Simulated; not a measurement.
With r²SCAN+D4 (plane waves, PAW), Ni in the fcc (Cu type) structure (Fm-3m) relaxes to a = 3.470 Å. Ni has 12 nearest neighbours from 2.45 Å (cuboctahedral).

Electronic character: metallic (no gap). The magnetic state found is ferromagnetic. The net moment is 0.75 μB per atom.

Measured, for comparison: a (Å) 3.508 [static lattice; 0 K; as given in Daniel Mejia-Rodriguez, S. B. Trickey, Physical review. B. (2018), arXiv:1807.09216] against 3.470. The calculation is for a static lattice.

The r²SCAN+D4 relaxation kept the symmetry of its start. The final state is ferromagnetic, chosen from 3 collinear starts compared on coarse meshes (ties went to the first, and starts can fall back to one state), not a proven ground state. Textbook magnetic order: ferromagnetic. Other orbital occupations within this spin state were not tried. For itinerant 3d metals, meta-GGAs of the SCAN family and hybrids are commonly reported to give too large moments. The pairwise dispersion correction was not fitted to metals.

Potentials: the earlier of the program's two PAW sets. The files were generated under PBE; for other functionals the program regenerates the frozen cores, and for LDA and PBEsol the local potential too.
